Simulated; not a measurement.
# GeS: computed property card

GeS:
```xyz
8
Lattice="10.6610 0.0000 0.0000 0.0000 3.6807 0.0000 0.0000 0.0000 4.3562" Properties=species:S:1:pos:R:3 pbc="T T T"
Ge     9.3336     0.9202     1.5903
Ge     1.3274     2.7605     2.7659
Ge     6.6579     2.7605     3.7684
Ge     4.0031     0.9202     0.5878
S      6.9371     0.9202     2.1571
S      3.7239     2.7605     2.1991
S      9.0544     2.7605     4.3352
S      1.6066     0.9202     0.0210
```

Space group Pnma (No. 62); conventional cell a = 10.661 Å, b = 3.681 Å, c = 4.356 Å, α = β = γ = 90.00°.

Method: plane-wave PAW PBE+D3(BJ). Geometry: relaxed at this level of theory. Other levels are named where they apply.

Cell and energy:

| Item | Value |
|---|---|
| Volume per atom | 21.37 Å³ |
| Density | 4.07 g/cm³ |
| Formation energy from the elements (no fitted shifts) | -0.35 eV/atom |

Electronic structure:

| Quantity | Value |
|---|---|
| Band gap | 1.22 eV (indirect) |
| Valence-band maximum | on the Γ–Z line, 62 % of the way from Γ (k = 0.000, 0.000, 0.310 in fractions of the reciprocal vectors) |
| Conduction-band minimum | at Γ |
| Smallest direct gap on the standard path | 1.26 eV |
| Electron effective mass | 0.11, 1.3, 6.0 mₑ (principal values) |
| Electron effective mass with spin–orbit coupling | 0.11, 1.3, 6.1 mₑ (principal values) |
| Hole effective mass | 0.24, 0.58, 3.1 mₑ (principal values) |
| Hole effective mass with spin–orbit coupling | 0.24, 0.57, 3.0 mₑ (principal values) |
| Gap with spin–orbit coupling | 1.21 eV |

Measured values beside these (the calculation is for a static lattice, so differences also hold thermal and zero-point effects unless the basis says static lattice):

| quantity | measured | PBE+D3(BJ) | basis and source |
|---|---|---|---|
| gap (eV) | 1.65 | 1.22 (1.21 with spin–orbit coupling) | room temperature; as given in M. J. van Setten, M. Giantomassi, X. Gonze et al., Physical review. B. (2017), arXiv:1709.07349 |

The cell was relaxed with PBE+D3(BJ) under the symmetry of its start. The references are the lowest solids computed at this level, not always the standard phases. Scalar-relativistic: spin–orbit coupling is off unless named, which matters more the heavier the elements.

Potentials: the later of the program's two PAW sets.
